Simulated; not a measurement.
# BH2− (singlet): correlated methods under varied settings at distance B1–H2 = 4.241 Å

What do other methods and options give for BH2− (singlet) at this geometry, and how long do they take?

Computed with an electronic-structure code, Gaussian basis. Level: the settings change from run to run.

16 further runs of the same task are left out: 2 for a known fault of the program, 13 that didn't finish, 1 set aside as unsound or not needed.

### Step 1. The geometry

The geometry derives from a PBE0/def2-TZVPD stationary point (not a proven minimum). One bond is set to the value named and the two fragments are kept rigid.

3 atoms, charge -1, spin multiplicity 1.

Atoms are counted from 1 here; the program's logs count them from 0.

Bond lengths: B1–H3 1.247 Å.

### Step 2. NEVPT2(2,8)/def2-SVP

Input file in.yaml:

```yaml
crystal:
  periodic: [false, false, false]
  atoms:
    - {symbol: B, position_ang: [0.000000, -0.271450, 0.182809]}
    - {symbol: H, position_ang: [0.000000, 2.397991, -3.112668]}
    - {symbol: H, position_ang: [0.000000, 0.513532, 1.151885]}
basis:
  gaussian: {orbitals: def2-SVP, fitting: {mean_field: def2-universal-jkfit}}
total_charge: -1
correlation: {method: sc_nevpt2, electrons: all, active_space: {window: {electrons: 2, orbitals: 8}}}
output: {forces: true}
```

Run with:

```console
$ dft run in.yaml --threads 1 --pin off --events-out ev --progress --plain --max-ram 2393MiB
```

What it wrote:

```text
Functional definition: HF
  name "HF"
  cite "Fock, Z. Phys. 61, 126 (1930) doi:10.1007/BF01340294"
  parent pbe
  exchange = exact_x
  correlation = 0
111 factors; integrals over basis functions are off by at most 6.9e-1 eV
mean field evaluation 1: about -693.8692 eV, gradient 1.6e1 eV
mean field evaluation 2: about -695.3356 eV, gradient 2.9e0 eV
mean field evaluation 4: about -695.4173 eV, gradient 2.9e-1 eV
mean field -695.41934413 eV, -25.5561895245 hartree, gradient 2.0e-6 eV, S^2 0.000000; 0 other end points of the search recorded, 0 dependent functions left out; unrestricted orbitals would lower it
reference -695.41934413 eV, -25.5561895245 hartree; 4, 4 occupied and 20, 20 virtual orbitals, 111 factors
state -696.62362393 eV, -25.6004459908 hartree
state -696.62362393 eV, -25.6004459908 hartree; corrected -697.97380928 eV, -25.6500643873 hartree
state -696.04712421 eV, -25.5792600172 hartree
state -696.04712421 eV, -25.5792600172 hartree; corrected -697.77919425 eV, -25.6429124171 hartree
state -696.62362393 eV, -25.6004459908 hartree; corrected -697.97380928 eV, -25.6500643873 hartree
WARN: 1 active orbitals are nearly empty or full. The corrections depend on them more than the energy does, and are more stable in an active space without them
the calculation of the forces begins
Total energy: -697.97380928 eV, -25.6500643873 hartree
Atom 0 at     0.000000    -0.271450     0.182809 Å, force    -0.000000     0.025720    -0.024351 eV/Å
Atom 1 at     0.000000     2.397991    -3.112668 Å, force    -0.000000    -0.138309     0.289625 eV/Å
Atom 2 at     0.000000     0.513532     1.151885 Å, force     0.000000     0.112589    -0.265274 eV/Å
Dipole moment:     0.000000    -1.644151     2.709357 e Å
```

It took 2.6 s on 1 thread of Arm Neoverse V1, shared host.

From the report: 40 determinants; active occupations 1.86, 0.07, 0.06, 0.01, 0.00, 0.00, 0.00, 0.00. The report marks this result as in doubt.

### Step 3. CCSD on UHF/def2-SVP

Input file in.yaml:

```yaml
crystal:
  periodic: [false, false, false]
  atoms:
    - {symbol: B, position_ang: [0.000000, -0.271450, 0.182809]}
    - {symbol: H, position_ang: [0.000000, 2.397991, -3.112668]}
    - {symbol: H, position_ang: [0.000000, 0.513532, 1.151885]}
basis:
  gaussian: {orbitals: def2-SVP}
total_charge: -1
magnetization: {spin_polarized: true, initial_magnetization: 0}
correlation: {method: ccsd, electrons: outside_noble_gas}
```

The command is unchanged.

What it wrote, cut to the lines that bear on the results:

```text
Functional definition: HF
  name "HF"
  cite "Fock, Z. Phys. 61, 126 (1930) doi:10.1007/BF01340294"
  parent pbe
[...]
251 factors; integrals over basis functions are off by at most 5.3e-4 eV
[...]
mean field -695.88542924 eV, -25.5733178363 hartree, gradient 3.1e-6 eV, S^2 1.331527; 28 other end points of the search recorded, 0 dependent functions left out
determinant -695.88542924 eV, -25.5733178363 hartree, with singles and doubles -698.30572302 eV, -25.6622619924 hartree
determinant -695.83981527 eV, -25.5716415540 hartree, with singles and doubles -698.13098949 eV, -25.6558406537 hartree
determinant -695.82909440 eV, -25.5712475695 hartree, with singles and doubles -698.11856450 eV, -25.6553840437 hartree
determinant -695.75288337 eV, -25.5684468655 hartree, with singles and doubles -698.17652539 eV, -25.6575140672 hartree
[...]
determinant -695.75288337 eV, -25.5684468655 hartree, with singles and doubles -698.17675968 eV, -25.6575226771 hartree
determinant -695.62124758 eV, -25.5636093394 hartree, with singles and doubles -698.47332825 eV, -25.6684213711 hartree
determinant -695.60765390 eV, -25.5631097811 hartree, with singles and doubles -698.46750831 eV, -25.6682074921 hartree
determinant -695.54314634 eV, -25.5607391718 hartree, with singles and doubles -698.47349391 eV, -25.6684274590 hartree
determinant -695.41799478 eV, -25.5561399370 hartree, with singles and doubles -698.48023709 eV, -25.6686752662 hartree
1 core orbitals not correlated: weight in the atoms' cores, before any rotation towards them, 1.000 or more for the frozen orbitals, at most 0.000 for the correlated occupied ones
reference -695.41799478 eV, -25.5561399370 hartree; 3, 3 occupied and 20, 20 virtual orbitals, 251 factors
second order -2.12591085 eV of doubles, -0.00000000 eV of singles
cycle   1  -3.06224789 eV  change   -5.6e-6 eV  update   5.7e-6
Total energy: -698.48024267 eV, -25.6686754713 hartree
```

It took 2.4 s on 1 thread of Arm Neoverse V1, shared host.

From the report: ⟨S²⟩ of the determinant 0.000 (pure singlet: 0.00); correlation -3.0622 eV; T1 0.114; largest double amplitude 0.20.

### Step 4. CCSDT(Q)/B on RHF/def2-SVPD

Input file in.yaml:

```yaml
crystal:
  periodic: [false, false, false]
  atoms:
    - {symbol: B, position_ang: [0.000000, -0.271450, 0.182809]}
    - {symbol: H, position_ang: [0.000000, 2.397991, -3.112668]}
    - {symbol: H, position_ang: [0.000000, 0.513532, 1.151885]}
basis:
  gaussian: {orbitals: def2-SVPD}
total_charge: -1
magnetization: {spin_polarized: false}
correlation: {method: ccsdt_q_b, electrons: all}
```

Same command.

What it wrote, cut to the lines that bear on the results:

```text
Functional definition: HF
  name "HF"
  cite "Fock, Z. Phys. 61, 126 (1930) doi:10.1007/BF01340294"
  parent pbe
[...]
598 factors; integrals over basis functions are off by at most 1.9e-7 eV
[...]
mean field -695.55661454 eV, -25.5612341192 hartree, gradient 3.1e-6 eV, S^2 0.000000; 0 other end points of the search recorded, 0 dependent functions left out; unrestricted orbitals would lower it
reference -695.55661454 eV, -25.5612341192 hartree; 4, 4 occupied and 32, 32 virtual orbitals, 598 factors
second order -2.41818950 eV of doubles, -0.00000000 eV of singles
cycle   1  -3.00455570 eV  change   -5.9e-1 eV  update   9.7e-2
[...]
cycle  29  -3.59536408 eV  change   -2.5e-7 eV  update   7.1e-7
perturbative correction -0.01082125 eV, -0.0003976734 hartree
Total energy: -699.16279987 eV, -25.6937589856 hartree
```

Wall time 3.7 s (1 thread of Arm Neoverse V1, shared host).

From the report: correlation -3.6062 eV; T1 0.119; largest double amplitude 0.16.

### Step 5. CCSD on UHF/6-31G

in.yaml, as its differences from that of step 4:

```diff
@@ -7,5 +7,5 @@
 basis:
-  gaussian: {orbitals: def2-SVPD}
+  gaussian: {orbitals: 6-31G}
 total_charge: -1
-magnetization: {spin_polarized: false}
-correlation: {method: ccsdt_q_b, electrons: all}
+magnetization: {spin_polarized: true, initial_magnetization: 0}
+correlation: {method: ccsd, electrons: outside_noble_gas, diis_vectors: 2}
```

The command is unchanged.

What it wrote, cut to the lines that bear on the results:

```text
Functional definition: HF
  name "HF"
  cite "Fock, Z. Phys. 61, 126 (1930) doi:10.1007/BF01340294"
  parent pbe
[...]
190 factors; integrals over basis functions are off by at most 2.9e-4 eV
[...]
mean field -695.37950029 eV, -25.5547252904 hartree, gradient 2.4e-6 eV, S^2 1.336990; 31 other end points of the search recorded, 0 dependent functions left out
determinant -695.37950029 eV, -25.5547252904 hartree, with singles and doubles -696.85903241 eV, -25.6090970931 hartree
determinant -695.34718873 eV, -25.5535378627 hartree, with singles and doubles -696.72062634 eV, -25.6040107638 hartree
determinant -695.34047736 eV, -25.5532912242 hartree, with singles and doubles -696.70945579 eV, -25.6036002537 hartree
determinant -695.25354913 eV, -25.5500966709 hartree, with singles and doubles -696.74138829 eV, -25.6047737515 hartree
[...]
determinant -695.11731958 eV, -25.5450903271 hartree, with singles and doubles -697.00300157 eV, -25.6143878622 hartree
determinant -695.10438209 eV, -25.5446148833 hartree, with singles and doubles -696.99693227 eV, -25.6141648195 hartree
determinant -695.04784690 eV, -25.5425372532 hartree, with singles and doubles -697.00359134 eV, -25.6144095357 hartree
determinant -694.92830438 eV, -25.5381441465 hartree, with singles and doubles -697.00448976 eV, -25.6144425519 hartree
1 core orbitals not correlated: weight in the atoms' cores, before any rotation towards them, 1.000 or more for the frozen orbitals, at most 0.000 for the correlated occupied ones
reference -694.92830438 eV, -25.5381441465 hartree; 3, 3 occupied and 9, 9 virtual orbitals, 190 factors
second order -1.28306050 eV of doubles, -0.00000000 eV of singles
cycle   1  -2.07618976 eV  change   -4.4e-6 eV  update   4.1e-6
cycle   2  -2.07618943 eV  change    3.3e-7 eV  update   4.0e-6
Total energy: -697.00449381 eV, -25.6144427008 hartree
```

It took 1.2 s on 1 thread of Arm Neoverse V1, shared host.

From the report: ⟨S²⟩ of the determinant 0.000 (pure singlet: 0.00); correlation -2.0762 eV; T1 0.129; largest double amplitude 0.22.

### Step 6. CASCI(2,5)/6-31G

in.yaml, as its differences from that of step 5:

```diff
@@ -9,3 +9,3 @@
 total_charge: -1
-magnetization: {spin_polarized: true, initial_magnetization: 0}
-correlation: {method: ccsd, electrons: outside_noble_gas, diis_vectors: 2}
+correlation: {active_space: {window: {electrons: 2, orbitals: 5}, fixed_orbitals: true, states: [{multiplicity: 1, weights: [1, 1]}]}}
+output: {forces: true}
```

Launched as before.

What it wrote, cut to the lines that bear on the results:

```text
Functional definition: HF
  name "HF"
  cite "Fock, Z. Phys. 61, 126 (1930) doi:10.1007/BF01340294"
  parent pbe
[...]
278 factors; integrals over basis functions are off by at most 7.2e-8 eV
[...]
mean field -694.92828351 eV, -25.5381433796 hartree, gradient 2.3e-6 eV, S^2 0.000000; 0 other end points of the search recorded, 0 dependent functions left out
reference -694.92828351 eV, -25.5381433796 hartree; 4, 4 occupied and 9, 9 virtual orbitals, 278 factors
state -694.96841453 eV, -25.5396181674 hartree
state -694.14228942 eV, -25.5092586298 hartree
[...]
Total energy: -694.55535198 eV, -25.5244383986 hartree
Atom 0 at     0.000000    -0.271450     0.182809 Å, force    -0.000000    -0.229293    -0.467838 eV/Å
Atom 1 at     0.000000     2.397991    -3.112668 Å, force     0.000000    -0.127961     0.212608 eV/Å
Atom 2 at     0.000000     0.513532     1.151885 Å, force     0.000000     0.357253     0.255230 eV/Å
Dipole moment:     0.000000    -0.335957     1.044901 e Å
```

Wall time 0.12 s (1 thread of Arm Neoverse V1, shared host).

From the report: 17 determinants; active occupations (of the averaged states) 1.47, 0.50, 0.03, 0.00, 0.00.

### Step 7. MP2 on UHF/def2-TZVP

Input file in.yaml:

```yaml
crystal:
  periodic: [false, false, false]
  atoms:
    - {symbol: B, position_ang: [0.000000, -0.271450, 0.182809]}
    - {symbol: H, position_ang: [0.000000, 2.397991, -3.112668]}
    - {symbol: H, position_ang: [0.000000, 0.513532, 1.151885]}
basis:
  gaussian: {orbitals: def2-TZVP}
total_charge: -1
magnetization: {spin_polarized: true, initial_magnetization: 0}
correlation: {method: mp2, electrons: all}
accuracy: high
output: {forces: true}
```

The command is unchanged.

What it wrote, cut to the lines that bear on the results:

```text
Functional definition: HF
  name "HF"
  cite "Fock, Z. Phys. 61, 126 (1930) doi:10.1007/BF01340294"
  parent pbe
[...]
588 factors; integrals over basis functions are off by at most 3.0e-9 eV
[...]
mean field -696.99982281 eV, -25.6142710450 hartree, gradient 3.6e-8 eV, S^2 1.301098; 25 other end points of the search recorded, 0 dependent functions left out
reference -696.99982281 eV, -25.6142710450 hartree; 4, 4 occupied and 39, 39 virtual orbitals, 588 factors
second order -2.55856677 eV of doubles, -0.00000000 eV of singles
[...]
Total energy: -699.55838959 eV, -25.7082966396 hartree
Atom 0 at     0.000000    -0.271450     0.182809 Å, force     0.000000     0.045168    -0.056053 eV/Å
Atom 1 at     0.000000     2.397991    -3.112668 Å, force     0.000000    -0.076194     0.125851 eV/Å
Atom 2 at     0.000000     0.513532     1.151885 Å, force    -0.000000     0.031026    -0.069798 eV/Å
Dipole moment:    -0.015872     0.348909     0.347373 e Å
```

Wall time 1.4 s (1 thread of Arm Neoverse V1, shared host).

From the report: ⟨S²⟩ of the determinant 1.301 (pure singlet: 0.00). The determinant is far from a pure spin state, so its energy mixes those of several spin states (harmless only where they are near-degenerate, as at dissociation).

### Step 8. CCSDT(Q) on UHF/6-31++G**

in.yaml, as its differences from that of step 7:

```diff
@@ -7,7 +7,5 @@
 basis:
-  gaussian: {orbitals: def2-TZVP}
+  gaussian: {orbitals: "6-31++G**", fitting: {mean_field: def2-universal-jkfit}}
 total_charge: -1
 magnetization: {spin_polarized: true, initial_magnetization: 0}
-correlation: {method: mp2, electrons: all}
-accuracy: high
-output: {forces: true}
+correlation: {method: ccsdt_q, electrons: all}
```

The command is unchanged.

What it wrote, cut to the lines that bear on the results:

```text
Functional definition: HF
  name "HF"
  cite "Fock, Z. Phys. 61, 126 (1930) doi:10.1007/BF01340294"
  parent pbe
[...]
111 factors; integrals over basis functions are off by at most 4.8e-1 eV
[...]
mean field -697.18194208 eV, -25.6209638044 hartree, gradient 6.8e-9 eV, S^2 0.467277; 22 other end points of the search recorded, 0 dependent functions left out
determinant -697.18194208 eV, -25.6209638044 hartree, with singles and doubles -700.02262519 eV, -25.7253569833 hartree
determinant -697.13553563 eV, -25.6192583991 hartree, with singles and doubles -700.04221546 eV, -25.7260769124 hartree
determinant -696.81830674 eV, -25.6076004522 hartree, with singles and doubles -699.33460817 eV, -25.7000728243 hartree
determinant -696.80650247 eV, -25.6071666534 hartree, with singles and doubles -699.32663418 eV, -25.6997797856 hartree
[...]
determinant -694.77399510 eV, -25.5324733852 hartree, with singles and doubles -696.80550750 eV, -25.6071300890 hartree
determinant -694.50637573 eV, -25.5226385549 hartree, with singles and doubles -696.22728105 eV, -25.5858806589 hartree
determinant -697.18194208 eV, -25.6209638044 hartree, with singles and doubles -700.15491569 eV, -25.7302185695 hartree
determinant -697.13553563 eV, -25.6192583991 hartree, with singles and doubles -700.14973204 eV, -25.7300280740 hartree
determinant -697.01355015 eV, -25.6147755154 hartree, with singles and doubles -700.15763548 eV, -25.7303185200 hartree
reference -697.18194208 eV, -25.6209638044 hartree; 4, 4 occupied and 27, 27 virtual orbitals, 111 factors
second order -1.92293328 eV of doubles, -0.00000000 eV of singles
cycle   1  -2.36809783 eV  change   -4.5e-1 eV  update   8.0e-2
[...]
cycle  35  -3.06087213 eV  change   -2.0e-7 eV  update   8.1e-7
perturbative correction -0.00330882 eV, -0.0001215967 hartree
Total energy: -700.24612302 eV, -25.7335703770 hartree
```

Wall time 12 s (1 thread of Arm Neoverse V1, shared host).

From the report: ⟨S²⟩ of the determinant 0.467 (pure singlet: 0.00); correlation -3.0642 eV; T1 0.126; largest double amplitude 0.15.

### Step 9. CCSDT on RHF/cc-pVDZ

Input file in.yaml:

```yaml
crystal:
  periodic: [false, false, false]
  atoms:
    - {symbol: B, position_ang: [0.000000, -0.271450, 0.182809]}
    - {symbol: H, position_ang: [0.000000, 2.397991, -3.112668]}
    - {symbol: H, position_ang: [0.000000, 0.513532, 1.151885]}
basis:
  gaussian: {orbitals: cc-pVDZ}
total_charge: -1
magnetization: {spin_polarized: false}
hamiltonian: {pseudopotentials: {relativity: none}}
correlation: {method: ccsdt, electrons: outside_noble_gas}
```

The command is unchanged.

What it wrote, cut to the lines that bear on the results:

```text
Functional definition: HF
  name "HF"
  cite "Fock, Z. Phys. 61, 126 (1930) doi:10.1007/BF01340294"
  parent pbe
[...]
388 factors; integrals over basis functions are off by at most 1.8e-7 eV
[...]
mean field -696.11689491 eV, -25.5818240430 hartree, gradient 2.6e-6 eV, S^2 0.000000; 0 other end points of the search recorded, 0 dependent functions left out; unrestricted orbitals would lower it
1 core orbitals not correlated: weight in the atoms' cores, before any rotation towards them, 1.000 or more for the frozen orbitals, at most 0.000 for the correlated occupied ones
reference -696.11689491 eV, -25.5818240430 hartree; 3, 3 occupied and 20, 20 virtual orbitals, 388 factors
second order -2.16460704 eV of doubles, -0.00000000 eV of singles
cycle   1  -2.68807648 eV  change   -5.2e-1 eV  update   1.1e-1
[...]
cycle  27  -3.24927215 eV  change    2.6e-7 eV  update   3.0e-7
Total energy: -699.36616706 eV, -25.7012325919 hartree
```

Wall time 0.54 s (1 thread of Arm Neoverse V1, shared host).

From the report: correlation -3.2493 eV; T1 0.136; largest double amplitude 0.27.

### Step 10. CCSD(T) on RHF/pcseg-2

Input file in.yaml:

```yaml
crystal:
  periodic: [false, false, false]
  atoms:
    - {symbol: B, position_ang: [0.000000, -0.271450, 0.182809]}
    - {symbol: H, position_ang: [0.000000, 2.397991, -3.112668]}
    - {symbol: H, position_ang: [0.000000, 0.513532, 1.151885]}
basis:
  gaussian: {orbitals: pcseg-2}
total_charge: -1
magnetization: {spin_polarized: false}
correlation: {method: ccsd_t, electrons: valence}
output: {forces: true}
```

Same command.

What it wrote, cut to the lines that bear on the results:

```text
Functional definition: HF
  name "HF"
  cite "Fock, Z. Phys. 61, 126 (1930) doi:10.1007/BF01340294"
  parent pbe
[...]
324 factors; integrals over basis functions are off by at most 9.0e-4 eV
[...]
mean field -696.94120884 eV, -25.6121170211 hartree, gradient 2.8e-6 eV, S^2 0.000000; 0 other end points of the search recorded, 0 dependent functions left out; unrestricted orbitals would lower it
1 core orbitals not correlated: weight in the atoms' cores, before any rotation towards them, 1.000 or more for the frozen orbitals, at most 0.000 for the correlated occupied ones
reference -696.94120884 eV, -25.6121170211 hartree; 3, 3 occupied and 54, 54 virtual orbitals, 324 factors
second order -2.56190255 eV of doubles, -0.00000000 eV of singles
cycle   1  -3.08473826 eV  change   -5.2e-1 eV  update   8.3e-2
[...]
cycle  19  -3.48405830 eV  change    3.5e-6 eV  update   1.5e-6
perturbative correction -0.07883076 eV, -0.0028969768 hartree
[...]
Total energy: -700.50409790 eV, -25.7430507790 hartree
Atom 0 at     0.000000    -0.271450     0.182809 Å, force     0.000000    -0.025666     0.033052 eV/Å
Atom 1 at     0.000000     2.397991    -3.112668 Å, force    -0.000000    -0.081462     0.211316 eV/Å
Atom 2 at     0.000000     0.513532     1.151885 Å, force     0.000000     0.107127    -0.244368 eV/Å
Dipole moment:     0.000000    -1.391018     2.377844 e Å
```

Run time: 1.4 s. Hardware: 1 thread of Arm Neoverse V1, shared host.

From the report: correlation -3.5629 eV; T1 0.054; largest double amplitude 0.11.

### Step 11. All runs side by side

 † marks a result that the program doubts.

```
                                    level         correlated  functions  energy (eV)    time
                   NEVPT2(2,8)/def2-SVP †                all         24    -697.9738   2.6 s
                     CCSD on UHF/def2-SVP  outside noble gas         24    -698.4802   2.4 s
              CCSDT(Q)/B on RHF/def2-SVPD                all         36    -699.1628   3.7 s
                        CCSD on UHF/6-31G  outside noble gas         13    -697.0045   1.2 s
CASCI(2,5)/6-31G (mean of several states)                            13    -694.5554  0.12 s
                     MP2 on UHF/def2-TZVP                all         43    -699.5584   1.4 s
                CCSDT(Q) on UHF/6-31++G**                all         31    -700.2461    12 s
                     CCSDT on RHF/cc-pVDZ  outside noble gas         24    -699.3662  0.54 s
                   CCSD(T) on RHF/pcseg-2            valence         58    -700.5041   1.4 s
```

### Step 12. What came out

| quantity | value |
| --- | --- |
| runs | 9 |
| quickest | CASCI(2,5)/6-31G (mean of several states), 0.12 s |
| slowest | CCSDT(Q) on UHF/6-31++G**, 12 s |

What this shows: Total energies in different bases, with other cores or another treatment of relativity can't be set against each other. CCSDT(Q) on UHF/6-31++G** took 100 times as long as CASCI(2,5)/6-31G (mean of several states); the jobs differ in more than the method.
